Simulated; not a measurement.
**H2SO (triplet): one geometry, many settings at distance O1–H3 along a hydrogen transfer = 1.052 Å**

Aim: run H2SO (triplet) at one geometry under a spread of methods and options, and see what each costs and gives.

The runs use an electronic-structure code, Gaussian basis; the settings change from run to run.

11 further runs of the same task are left out: 11 that didn't finish.

**1. The geometry**

The geometry derives from fragments relaxed apart (PBE0/def2-TZVP) and kept rigid, so it is no stationary point. A hydrogen atom is moved between rigid fragments.

4 atoms, charge 0, spin multiplicity 3.

Atoms are counted from 1 here; the program's logs count them from 0.

Bond lengths: O1–H2 0.960 Å, O1–H3 1.052 Å, H3–S4 1.610 Å. Angles: H2–O1–H3 105.1°, O1–H3–S4 180.0°.

**2. BCCD on UHF/def2-SVP**

in.yaml reads:

```yaml
crystal:
  periodic: [false, false, false]
  atoms:
    - {symbol: O, position_ang: [-0.866173, -0.231644, 0.000000]}
    - {symbol: H, position_ang: [-1.115482, 0.694932, 0.000000]}
    - {symbol: H, position_ang: [0.185827, -0.231644, 0.000000]}
    - {symbol: S, position_ang: [1.795827, -0.231644, 0.000000]}
basis:
  gaussian: {orbitals: def2-SVP}
magnetization: {spin_polarized: true, initial_magnetization: 2}
correlation: {method: bccd, electrons: outside_noble_gas}
```

Launch:

```console
$ dft run in.yaml --threads 1 --pin off --events-out ev --progress --plain --max-ram 2393MiB
```

Standard output (excerpt; [...] marks lines left out):

```text
Functional definition: HF
  name "HF"
  cite "Fock, Z. Phys. 61, 126 (1930) doi:10.1007/BF01340294"
  parent pbe
[...]
393 factors; integrals over basis functions are off by at most 1.5e-3 eV
[...]
mean field -12878.59701278 eV, -473.2797107932 hartree, gradient 2.4e-6 eV, S^2 2.020983; 19 other end points of the search recorded, 0 dependent functions left out
determinant -12878.59701278 eV, -473.2797107932 hartree, with singles and doubles -12887.42445298 eV, -473.6041132370 hartree
determinant -12878.55888186 eV, -473.2783095078 hartree, with singles and doubles -12887.37764370 eV, -473.6023930278 hartree
determinant -12878.50287804 eV, -473.2762514053 hartree, with singles and doubles -12887.27419295 eV, -473.5985912826 hartree
determinant -12878.49111061 eV, -473.2758189600 hartree, with singles and doubles -12887.30307642 eV, -473.5996527306 hartree
determinant -12876.55330929 eV, -473.2046060753 hartree, with singles and doubles -12884.47503435 eV, -473.4957241014 hartree
determinant -12876.44426027 eV, -473.2005985977 hartree, with singles and doubles -12884.54057460 eV, -473.4981326613 hartree
determinant -12878.59701278 eV, -473.2797107932 hartree, with singles and doubles -12887.42511972 eV, -473.6041377393 hartree
determinant -12878.55888186 eV, -473.2783095078 hartree, with singles and doubles -12887.37748873 eV, -473.6023873325 hartree
determinant -12878.50287804 eV, -473.2762514053 hartree, with singles and doubles -12887.27551610 eV, -473.5986399077 hartree
determinant -12878.49111061 eV, -473.2758189600 hartree, with singles and doubles -12887.27395716 eV, -473.5985826177 hartree
6 core orbitals not correlated: weight in the atoms' cores, before any rotation towards them, 1.000 or more for the frozen orbitals, at most 0.000 for the correlated occupied ones
reference -12878.59701278 eV, -473.2797107932 hartree; 8, 6 occupied and 28, 30 virtual orbitals, 393 factors
second order -8.08607924 eV of doubles, -0.00000000 eV of singles
cycle   1  -8.81529583 eV  change    1.3e-2 eV  update   5.2e-3
[...]
cycle  13  -8.81509984 eV  change    8.6e-6 eV  update   1.1e-5
Total energy: -12887.41211262 eV, -473.6036597371 hartree
```

Run time: 8 s. Hardware: 1 thread of Arm Neoverse V2, shared host.

From the report: ⟨S²⟩ of the determinant 2.021 (pure triplet: 2.00); correlation -8.8151 eV; largest double amplitude 0.04.

**3. CASSCF(6,5)/6-31G***

Edit in.yaml of step 2 so:

```diff
@@ -8,4 +8,5 @@
 basis:
-  gaussian: {orbitals: def2-SVP}
-magnetization: {spin_polarized: true, initial_magnetization: 2}
-correlation: {method: bccd, electrons: outside_noble_gas}
+  gaussian: {orbitals: "6-31G*"}
+magnetization: {spin_polarized: false, initial_magnetization: 2}
+correlation: {active_space: {window: {electrons: 6, orbitals: 5}, states: [{multiplicity: 3, weights: [1, 0.5, 0.5, 1]}, {multiplicity: 5, weights: [1]}], root: 0}}
+output: {forces: true}
```

Launched as before.

Standard output (excerpt; [...] marks lines left out):

```text
Functional definition: HF
  name "HF"
  cite "Fock, Z. Phys. 61, 126 (1930) doi:10.1007/BF01340294"
  parent pbe
[...]
600 factors; integrals over basis functions are off by at most 1.6e-7 eV
[...]
mean field -12882.67790310 eV, -473.4296807462 hartree, gradient 5.3e-6 eV, S^2 2.000000; 19 other end points of the search recorded, 0 dependent functions left out
reference -12882.67790310 eV, -473.4296807462 hartree; 14, 12 occupied and 24, 26 virtual orbitals, 600 factors
state -12882.32140452 eV, -473.4165796649 hartree
state -12882.25002424 eV, -473.4139564881 hartree
state -12881.86647550 eV, -473.3998613321 hartree
state -12879.63214001 eV, -473.3177510172 hartree
state -12874.59971250 eV, -473.1328127172 hartree
[...]
Total energy: -12882.32140452 eV, -473.4165796649 hartree
Atom 0 at    -0.866173    -0.231644     0.000000 Å, force     1.850576     0.482237     0.000000 eV/Å
Atom 1 at    -1.115482     0.694932     0.000000 Å, force     0.174208    -0.492149    -0.000000 eV/Å
Atom 2 at     0.185827    -0.231644     0.000000 Å, force    -4.904325    -0.007661    -0.000000 eV/Å
Atom 3 at     1.795827    -0.231644     0.000000 Å, force     2.879541     0.017573    -0.000000 eV/Å
Dipole moment:     0.229899     0.362974    -0.000000 e Å
```

Wall time 2.6 s (1 thread of Arm Neoverse V2, shared host).

From the report: 100 determinants; active occupations (of the averaged states) 1.61, 1.50, 1.50, 1.13, 0.27.

**4. CCSDT(Q)/B on ROHF/STO-3G**

in.yaml reads:

```yaml
crystal:
  periodic: [false, false, false]
  atoms:
    - {symbol: O, position_ang: [-0.866173, -0.231644, 0.000000]}
    - {symbol: H, position_ang: [-1.115482, 0.694932, 0.000000]}
    - {symbol: H, position_ang: [0.185827, -0.231644, 0.000000]}
    - {symbol: S, position_ang: [1.795827, -0.231644, 0.000000]}
basis:
  gaussian: {orbitals: STO-3G}
magnetization: {spin_polarized: false, initial_magnetization: 2}
correlation: {method: ccsdt_q_b, electrons: valence}
accuracy: high
```

Same command.

Standard output (excerpt; [...] marks lines left out):

```text
Functional definition: HF
  name "HF"
  cite "Fock, Z. Phys. 61, 126 (1930) doi:10.1007/BF01340294"
  parent pbe
[...]
247 factors; integrals over basis functions are off by at most 3.5e-8 eV
[...]
mean field -12736.58100397 eV, -468.0607187312 hartree, gradient 1.6e-8 eV, S^2 2.000000; 17 other end points of the search recorded, 0 dependent functions left out
[...]
determinant -12736.58100397 eV, -468.0607187312 hartree, with singles and doubles -12738.22813927 eV, -468.1212498369 hartree
determinant -12736.56830288 eV, -468.0602519749 hartree, with singles and doubles -12738.21977438 eV, -468.1209424329 hartree
determinant -12736.53362148 eV, -468.0589774569 hartree, with singles and doubles -12738.01945064 eV, -468.1135806715 hartree
determinant -12733.59645282 eV, -467.9510384996 hartree, with singles and doubles -12734.88754805 eV, -467.9984853739 hartree
determinant -12733.56895006 eV, -467.9500277915 hartree, with singles and doubles -12734.90362243 eV, -467.9990760968 hartree
determinant -12736.58100397 eV, -468.0607187312 hartree, with singles and doubles -12738.23149114 eV, -468.1213730161 hartree
determinant -12736.56830288 eV, -468.0602519749 hartree, with singles and doubles -12738.21964500 eV, -468.1209376783 hartree
determinant -12736.53362148 eV, -468.0589774569 hartree, with singles and doubles -12737.94450341 eV, -468.1108264113 hartree
[...]
6 core orbitals not correlated: weight in the atoms' cores, before any rotation towards them, 1.000 or more for the frozen orbitals, at most 0.000 for the correlated occupied ones
reference -12736.58100397 eV, -468.0607187312 hartree; 8, 6 occupied and 2, 4 virtual orbitals, 247 factors
second order -1.12770233 eV of doubles, -0.04480821 eV of singles
cycle   1  -1.46729890 eV  change   -2.9e-1 eV  update   4.7e-2
[...]
cycle  36  -1.65895791 eV  change  -4.7e-10 eV  update   1.4e-9
perturbative correction -0.00057221 eV, -0.0000210282 hartree
Total energy: -12738.24053409 eV, -468.1217053382 hartree
```

Run time: 1.4 s. Hardware: 1 thread of Arm Neoverse V2, shared host.

From the report: correlation -1.6595 eV; T1 0.029; largest double amplitude 0.05.

**5. NEVPT2(14,9)/cc-pVDZ**

Edit in.yaml of step 4 so:

```diff
@@ -8,5 +8,5 @@
 basis:
-  gaussian: {orbitals: STO-3G}
+  gaussian: {orbitals: cc-pVDZ}
 magnetization: {spin_polarized: false, initial_magnetization: 2}
-correlation: {method: ccsdt_q_b, electrons: valence}
-accuracy: high
+correlation: {method: sc_nevpt2, electrons: valence, active_space: {window: {electrons: 14, orbitals: 9}, states: [{multiplicity: 3, weights: [1, 1, 1, 0.5]}, {multiplicity: 5, weights: [1]}], root: 3}}
+output: {forces: true}
```

The command is unchanged.

Standard output (excerpt; [...] marks lines left out):

```text
Functional definition: HF
  name "HF"
  cite "Fock, Z. Phys. 61, 126 (1930) doi:10.1007/BF01340294"
  parent pbe
[...]
744 factors; integrals over basis functions are off by at most 2.4e-7 eV
[...]
mean field -12883.74827129 eV, -473.4690160517 hartree, gradient 3.8e-6 eV, S^2 2.000000; 17 other end points of the search recorded, 0 dependent functions left out
reference -12883.74827129 eV, -473.4690160517 hartree; 14, 12 occupied and 28, 30 virtual orbitals, 744 factors
state -12883.89518904 eV, -473.4744151795 hartree
state -12883.83611299 eV, -473.4722441746 hartree
state -12883.60304087 eV, -473.4636789323 hartree
state -12880.11180357 eV, -473.3353783279 hartree
state -12883.89518904 eV, -473.4744151795 hartree; corrected -12891.38270757 eV, -473.7495764101 hartree
state -12883.83611299 eV, -473.4722441746 hartree; corrected -12891.32172905 eV, -473.7473354908 hartree
state -12883.60304087 eV, -473.4636789323 hartree; corrected -12891.21159349 eV, -473.7432880839 hartree
state -12880.11180357 eV, -473.3353783279 hartree; corrected -12888.30750668 eV, -473.6365648618 hartree
state -12876.34052486 eV, -473.1967863915 hartree
state -12876.34052486 eV, -473.1967863915 hartree; corrected -12883.33224493 eV, -473.4537273650 hartree
[...]
Total energy: -12888.30750668 eV, -473.6365648618 hartree
Atom 0 at    -0.866173    -0.231644     0.000000 Å, force    -5.972060    -1.022901    -0.000000 eV/Å
Atom 1 at    -1.115482     0.694932     0.000000 Å, force    -0.329596     1.213303     0.000000 eV/Å
Atom 2 at     0.185827    -0.231644     0.000000 Å, force     6.232968    -0.313008     0.000000 eV/Å
Atom 3 at     1.795827    -0.231644     0.000000 Å, force     0.068687     0.122606     0.000000 eV/Å
Dipole moment:    -1.448668     0.399623     0.000000 e Å
```

Run time: 6.5 s. Hardware: 1 thread of Arm Neoverse V2, shared host.

From the report: 616 determinants; active occupations (of the averaged states) 2.00, 2.00, 2.00, 1.99, 1.67, 1.55, 1.33, 1.22, 0.25.

**6. CISDT/STO-3G**

in.yaml reads:

```yaml
crystal:
  periodic: [false, false, false]
  atoms:
    - {symbol: O, position_ang: [-0.866173, -0.231644, 0.000000]}
    - {symbol: H, position_ang: [-1.115482, 0.694932, 0.000000]}
    - {symbol: H, position_ang: [0.185827, -0.231644, 0.000000]}
    - {symbol: S, position_ang: [1.795827, -0.231644, 0.000000]}
basis:
  gaussian: {orbitals: STO-3G}
magnetization: {spin_polarized: false, initial_magnetization: 2}
correlation: {active_space: {ras: {orbitals: [12, 2, 2], electrons: 26, max_holes: 3, max_particles: 3}, fixed_orbitals: true}}
```

Launched as before.

Standard output (excerpt; [...] marks lines left out):

```text
Functional definition: HF
  name "HF"
  cite "Fock, Z. Phys. 61, 126 (1930) doi:10.1007/BF01340294"
  parent pbe
[...]
187 factors; integrals over basis functions are off by at most 2.9e-5 eV
[...]
mean field -12736.58093177 eV, -468.0607160778 hartree, gradient 2.1e-6 eV, S^2 2.000000; 13 other end points of the search recorded, 0 dependent functions left out
reference -12736.58093177 eV, -468.0607160778 hartree; 14, 12 occupied and 2, 4 virtual orbitals, 187 factors
state -12738.23125210 eV, -468.1213642314 hartree
Total energy: -12738.23125210 eV, -468.1213642314 hartree
```

It took 0.51 s on 1 thread of Arm Neoverse V2, shared host.

From the report: 22,390 determinants.

**7. HF/cc-pVDZ**

Edit in.yaml of step 6 so:

```diff
@@ -8,4 +8,5 @@
 basis:
-  gaussian: {orbitals: STO-3G}
+  gaussian: {orbitals: cc-pVDZ}
 magnetization: {spin_polarized: false, initial_magnetization: 2}
-correlation: {active_space: {ras: {orbitals: [12, 2, 2], electrons: 26, max_holes: 3, max_particles: 3}, fixed_orbitals: true}}
+hamiltonian: {xc: hf}
+output: {orbitals: {seedname: orbitals}}
```

Launched as before.

Standard output (excerpt; [...] marks lines left out):

```text
Functional definition: HF
  name "HF"
  cite "Fock, Z. Phys. 61, 126 (1930) doi:10.1007/BF01340294"
  parent pbe
[...]
410 factors; integrals over basis functions are off by at most 1.6e-3 eV
[...]
mean field -12883.74822016 eV, -473.4690141728 hartree, gradient 6.2e-6 eV, S^2 2.000000; 4 other end points of the search recorded, 0 dependent functions left out
reference -12883.74822016 eV, -473.4690141728 hartree; 14, 12 occupied and 28, 30 virtual orbitals, 410 factors
Total energy: -12883.74822016 eV, -473.4690141728 hartree
```

Wall time 0.72 s (1 thread of Arm Neoverse V2, shared host).

**8. NEVPT2(6,7)/cc-pVDZ**

Edit in.yaml of step 7 so:

```diff
@@ -10,3 +10,3 @@
 magnetization: {spin_polarized: false, initial_magnetization: 2}
-hamiltonian: {xc: hf}
-output: {orbitals: {seedname: orbitals}}
+correlation: {method: sc_nevpt2, electrons: outside_noble_gas, active_space: {window: {electrons: 6, orbitals: 7}, states: [{multiplicity: 3, weights: [0.5, 1, 1, 1]}]}}
+accuracy: high
```

The command is unchanged.

Standard output (excerpt; [...] marks lines left out):

```text
Functional definition: HF
  name "HF"
  cite "Fock, Z. Phys. 61, 126 (1930) doi:10.1007/BF01340294"
  parent pbe
[...]
820 factors; integrals over basis functions are off by at most 3.7e-9 eV
[...]
mean field -12883.74827134 eV, -473.4690160535 hartree, gradient 1.1e-8 eV, S^2 2.000000; 17 other end points of the search recorded, 0 dependent functions left out
reference -12883.74827134 eV, -473.4690160535 hartree; 14, 12 occupied and 28, 30 virtual orbitals, 820 factors
state -12884.14407088 eV, -473.4835614182 hartree
state -12884.12412585 eV, -473.4828284522 hartree
state -12883.97420403 eV, -473.4773189266 hartree
state -12881.79160016 eV, -473.3971097141 hartree
state -12884.14407088 eV, -473.4835614182 hartree; corrected -12892.20698025 eV, -473.7798678724 hartree
state -12884.12412585 eV, -473.4828284522 hartree; corrected -12892.01782189 eV, -473.7729164308 hartree
state -12883.97420403 eV, -473.4773189266 hartree; corrected -12892.13216300 eV, -473.7771183894 hartree
state -12881.79160016 eV, -473.3971097141 hartree; corrected -12889.43464190 eV, -473.6779863174 hartree
[...]
an earlier search ended where averaged states of different weights were degenerate, so these states were given the mean of their weights and the orbitals were optimised with it; in the result, neighbours among these states lie up to 2.0e-2 eV apart
Total energy: -12891.35297329 eV, -473.7484836955 hartree
```

Wall time 47 s (1 thread of Arm Neoverse V2, shared host).

From the report: 608 determinants; active occupations (of the averaged states) 1.70, 1.49, 1.48, 1.29, 0.02, 0.01, 0.01.

**9. The runs in one table**

Where basis and cores are those of an earlier UCCSDT(Q)/cc-pVDZ run (-12893.0630 eV), and the state is the same kind, the miss against it is given.

| level | correlated | functions | energy (eV) | from UCCSDT(Q) (meV) | time |
| --- | --- | --- | --- | --- | --- |
| BCCD on UHF/def2-SVP | outside noble gas | 42 | -12887.4121 |  | 8 s |
| CASSCF(6,5)/6-31G* (lowest root of an average) |  | 38 | -12882.3214 |  | 2.6 s |
| CCSDT(Q)/B on ROHF/STO-3G | valence | 16 | -12738.2405 |  | 1.4 s |
| NEVPT2(14,9)/cc-pVDZ (excited root 3 of an average) | valence | 42 | -12888.3075 |  | 6.5 s |
| CISDT/STO-3G | all | 16 | -12738.2313 |  | 0.51 s |
| HF/cc-pVDZ |  | 42 | -12883.7482 | 9314.8 | 0.72 s |
| NEVPT2(6,7)/cc-pVDZ (mean of several states) | outside noble gas | 42 | -12891.3530 |  | 47 s |

**10. Results**

```
quantity                                               value
    runs                                                   7
quickest                                CISDT/STO-3G, 0.51 s
 slowest  NEVPT2(6,7)/cc-pVDZ (mean of several states), 47 s
```

**Reading.** Total energies in different bases, with other cores or another treatment of relativity can't be set against each other. NEVPT2(6,7)/cc-pVDZ (mean of several states) took 91 times as long as CISDT/STO-3G; the jobs differ in more than the method. Hartree-Fock, CASSCF and CASCI lack dynamic correlation by design.
